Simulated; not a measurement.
# BNH₄ (triplet): one geometry, many settings at distance B1–H4 along a hydrogen transfer = 1.110 Å

What do other methods and options give for BNH₄ (triplet) at this geometry, and how long do they take?

Program: an electronic-structure code, Gaussian basis. Level of theory: the settings change from run to run. These are calculated values, not measurements.

7 further runs of the same task are left out: 1 for a mislabelled method, 5 that didn't finish, 1 set aside as unsound or not needed.

## (1) The system

The geometry derives from fragments relaxed apart (PBE0/def2-TZVP) and kept rigid, so it is no stationary point. A hydrogen atom is moved between rigid fragments.

6 atoms, charge 0, spin multiplicity 3.

Atoms are counted from 1 here; the program's logs count them from 0.

Bond lengths: B1–H2 1.193 Å, B1–H3 1.193 Å, B1–H4 1.110 Å, N5–H6 1.040 Å. Angles: H2–B1–H3 120.0°, H2–B1–H4 120.0°, H3–B1–H4 120.0°.

## (2) CASCI(2,3)/STO-3G

in.yaml

```yaml
crystal:
  periodic: [false, false, false]
  atoms:
    - {symbol: B, position_ang: [-1.483516, 0.035086, 0.000000]}
    - {symbol: H, position_ang: [-2.080249, 1.068657, 0.000000]}
    - {symbol: H, position_ang: [-2.080250, -0.998486, 0.000000]}
    - {symbol: H, position_ang: [-0.373516, 0.035086, 0.000000]}
    - {symbol: N, position_ang: [1.354484, 0.035086, 0.000000]}
    - {symbol: H, position_ang: [1.623566, -0.969141, 0.000000]}
basis:
  gaussian: {orbitals: STO-3G}
magnetization: {spin_polarized: false, initial_magnetization: 2}
correlation: {active_space: {window: {electrons: 2, orbitals: 3}, fixed_orbitals: true}}
scf: {lower_state_search: full}
```

Launch:

```console
dft run in.yaml --threads 1 --pin off --events-out ev --progress --plain --max-ram 2393MiB
```

The log of the run:

```text
Functional definition: HF
  name "HF"
  cite "Fock, Z. Phys. 61, 126 (1930) doi:10.1007/BF01340294"
  parent pbe
  exchange = exact_x
  correlation = 0
177 factors; integrals over basis functions are off by at most 3.6e-5 eV
mean field evaluation 1: about -2183.5425 eV, gradient 1.4e1 eV
mean field evaluation 2: about -2183.5911 eV, gradient 1.4e1 eV
mean field evaluation 4: about -2185.2145 eV, gradient 8.7e-1 eV
mean field evaluation 8: about -2185.2199 eV, gradient 1.1e-3 eV
mean field evaluation 16: about -2072.0574 eV, gradient 3.9e1 eV
mean field evaluation 32: about -2185.1744 eV, gradient 1.1e-1 eV
mean field evaluation 64: about -2185.2199 eV, gradient 1.5e-6 eV
mean field -2185.21989478 eV, -80.3053499378 hartree, gradient 2.3e-6 eV, S^2 2.000000; 5 other end points of the search recorded, 0 dependent functions left out
reference -2185.21989478 eV, -80.3053499378 hartree; 9, 7 occupied and 5, 7 virtual orbitals, 177 factors
state -2185.21989478 eV, -80.3053499378 hartree
Total energy: -2185.21989478 eV, -80.3053499378 hartree
```

Wall time 0.21 s (1 thread of Arm Neoverse N1, shared host).

From the report: 4 determinants; active occupations 1.00, 1.00, 0.00. With so small a space the active step adds no correlation: the energy is the mean field's.

## (3) CCSD(T) on UHF/cc-pVDZ

Changes to in.yaml since step 2:

```diff
@@ -10,5 +10,5 @@
 basis:
-  gaussian: {orbitals: STO-3G}
-magnetization: {spin_polarized: false, initial_magnetization: 2}
-correlation: {active_space: {window: {electrons: 2, orbitals: 3}, fixed_orbitals: true}}
-scf: {lower_state_search: full}
+  gaussian: {orbitals: cc-pVDZ}
+magnetization: {spin_polarized: true, initial_magnetization: 2}
+correlation: {method: ccsd_t, electrons: valence}
+scf: {lower_state_search: light}
```

Same command.

The log of the run, cut to the lines that bear on the results:

```text
Functional definition: HF
  name "HF"
  cite "Fock, Z. Phys. 61, 126 (1930) doi:10.1007/BF01340294"
  parent pbe
[...]
440 factors; integrals over basis functions are off by at most 1.6e-3 eV
[...]
mean field -2213.11869946 eV, -81.3306120994 hartree, gradient 2.6e-6 eV, S^2 2.015886; 0 other end points of the search recorded, 0 dependent functions left out
2 core orbitals not correlated: weight in the atoms' cores, before any rotation towards them, 1.000 or more for the frozen orbitals, at most 0.000 for the correlated occupied ones
reference -2213.11869946 eV, -81.3306120994 hartree; 7, 5 occupied and 39, 41 virtual orbitals, 440 factors
second order -5.48667956 eV of doubles, -0.00000000 eV of singles
cycle   1  -6.36471354 eV  change   -8.8e-1 eV  update   5.8e-2
[...]
cycle  11  -6.66626965 eV  change   -5.6e-6 eV  update   1.1e-5
perturbative correction -0.10044476 eV, -0.0036912770 hartree
Total energy: -2219.88541387 eV, -81.5792842673 hartree
```

Wall time 2.2 s (1 thread of Arm Neoverse N1, shared host).

From the report: ⟨S²⟩ of the determinant 2.016 (pure triplet: 2.00); correlation -6.7667 eV; T1 0.010; largest double amplitude 0.04.

## (4) CISD/STO-3G

Changes to in.yaml since step 3:

```diff
@@ -10,5 +10,5 @@
 basis:
-  gaussian: {orbitals: cc-pVDZ}
-magnetization: {spin_polarized: true, initial_magnetization: 2}
-correlation: {method: ccsd_t, electrons: valence}
-scf: {lower_state_search: light}
+  gaussian: {orbitals: STO-3G}
+magnetization: {spin_polarized: false, initial_magnetization: 2}
+hamiltonian: {pseudopotentials: {relativity: scalar}}
+correlation: {active_space: {ras: {orbitals: [5, 2, 5], electrons: 12, max_holes: 2, max_particles: 2}, fixed_orbitals: true}}
```

Launched as before.

The log of the run:

```text
Functional definition: HF
  name "HF"
  cite "Fock, Z. Phys. 61, 126 (1930) doi:10.1007/BF01340294"
  parent pbe
  exchange = exact_x
  correlation = 0
177 factors; integrals over basis functions are off by at most 3.6e-5 eV
mean field evaluation 1: about -2184.2768 eV, gradient 1.4e1 eV
mean field evaluation 2: about -2184.3255 eV, gradient 1.4e1 eV
mean field evaluation 4: about -2185.9495 eV, gradient 8.7e-1 eV
mean field evaluation 8: about -2185.9549 eV, gradient 1.1e-3 eV
mean field -2185.95490718 eV, -80.3323611453 hartree, gradient 2.3e-6 eV, S^2 2.000000; 0 other end points of the search recorded, 0 dependent functions left out
reference -2185.95490718 eV, -80.3323611453 hartree; 9, 7 occupied and 5, 7 virtual orbitals, 177 factors
state -2188.05918232 eV, -80.4096918305 hartree
Total energy: -2188.05918232 eV, -80.4096918305 hartree
Relativity: scalar
```

Wall time 0.64 s (1 thread of Arm Neoverse N1, shared host).

From the report: 3,160 determinants.

## (5) CCSD(T)/cc-pVDZ

in.yaml

```yaml
crystal:
  periodic: [false, false, false]
  atoms:
    - {symbol: B, position_ang: [-1.483516, 0.035086, 0.000000]}
    - {symbol: H, position_ang: [-2.080249, 1.068657, 0.000000]}
    - {symbol: H, position_ang: [-2.080250, -0.998486, 0.000000]}
    - {symbol: H, position_ang: [-0.373516, 0.035086, 0.000000]}
    - {symbol: N, position_ang: [1.354484, 0.035086, 0.000000]}
    - {symbol: H, position_ang: [1.623566, -0.969141, 0.000000]}
basis:
  gaussian: {orbitals: cc-pVDZ}
magnetization: {spin_polarized: true, initial_magnetization: 2}
hamiltonian: {xc: {name: PBE0}, pseudopotentials: {relativity: scalar}}
correlation: {method: ccsd_t, electrons: outside_noble_gas}
scf: {lower_state_search: full}
```

Launched as before.

The log of the run, cut to the lines that bear on the results:

```text
Functional definition: PBE0
  name "PBE0"
  cite "Adamo & Barone, J. Chem. Phys. 110, 6158 (1999) doi:10.1063/1.478522"
  cite "Perdew, Burke & Ernzerhof, Phys. Rev. Lett. 77, 3865 (1996) doi:10.1103/PhysRevLett.77.3865"
  parent pbe
[...]
440 factors; integrals over basis functions are off by at most 1.6e-3 eV
[...]
mean field -2224.12342699 eV, -81.7350283769 hartree, gradient 1.8e-6 eV, S^2 2.006261; 2 other end points of the search recorded, 0 dependent functions left out
2 core orbitals not correlated: weight in the atoms' cores, before any rotation towards them, 1.000 or more for the frozen orbitals, at most 0.000 for the correlated occupied ones
reference -2213.78515863 eV, -81.3551040222 hartree; 7, 5 occupied and 39, 41 virtual orbitals, 440 factors
second order -5.68928097 eV of doubles, -0.16142362 eV of singles
cycle   1  -6.62536782 eV  change   -7.7e-1 eV  update   5.3e-2
[...]
cycle  11  -6.89462111 eV  change   -2.7e-6 eV  update   9.3e-6
perturbative correction -0.10973460 eV, -0.0040326723 hartree
Total energy: -2220.78951434 eV, -81.6125093469 hartree
Relativity: scalar
```

Run time: 5 s. Hardware: 1 thread of Arm Neoverse N1, shared host.

From the report: ⟨S²⟩ of the determinant 2.006 (pure triplet: 2.00); correlation -7.0044 eV; T1 0.014; largest double amplitude 0.04. The orbitals are Kohn-Sham ones, so correlation energy and T1 don't compare with those on Hartree-Fock orbitals.

## (6) The runs in one table

Where basis and cores are those of an earlier UCCSDT(Q)/cc-pVDZ run (-2219.9101 eV), and the state is the same kind, the miss against it is given.

```
                                             level         correlated  functions  energy (eV)  from UCCSDT(Q) (meV)    time
                                 CASCI(2,3)/STO-3G                            14   -2185.2199                        0.21 s
                            CCSD(T) on UHF/cc-pVDZ            valence         48   -2219.8854                  24.7   2.2 s
                      CISD/STO-3G (relativity set)            valence         14   -2188.0592                        0.64 s
CCSD(T)/cc-pVDZ (on PBE0 orbitals, relativity set)  outside noble gas         48   -2220.7895                           5 s
```

## (7) Summary of results

| quantity | value |
| --- | --- |
| runs | 4 |
| quickest | CASCI(2,3)/STO-3G, 0.21 s |
| slowest | CCSD(T)/cc-pVDZ (on PBE0 orbitals, relativity set), 5 s |

Total energies in different bases, with other cores or another treatment of relativity can't be set against each other. CCSD(T)/cc-pVDZ (on PBE0 orbitals, relativity set) took 24 times as long as CASCI(2,3)/STO-3G; the jobs differ in more than the method.
